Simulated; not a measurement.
Q: CsPbBr₃ (cubic perovskite, space group No. 221) is relaxed with PBEsol in a plane-wave PAW code. What lattice parameters of the conventional cell result?

A: a = 5.866 Å.

Q: Is it a metal or does it have a gap at this level?

A: A gap of 1.42 eV, direct.

Measured, for comparison: a (Å) 5.874 [high temperature; as given in Roberto L. Moreira, Anderson Dias, Journal of Physics and Chemistry of Solids (2007), arXiv:cond-mat/0703451] against 5.866. The calculation is for a static lattice.

Space group Pm-3m (cubic perovskite). This is a known high-temperature phase of the composition, computed here at zero pressure and temperature. The PBEsol relaxation kept the symmetry of its start; its stability against distortions is not shown here. Scalar-relativistic: spin–orbit coupling is off unless named, which matters more the heavier the elements.

Potentials: the later of the program's two PAW sets.
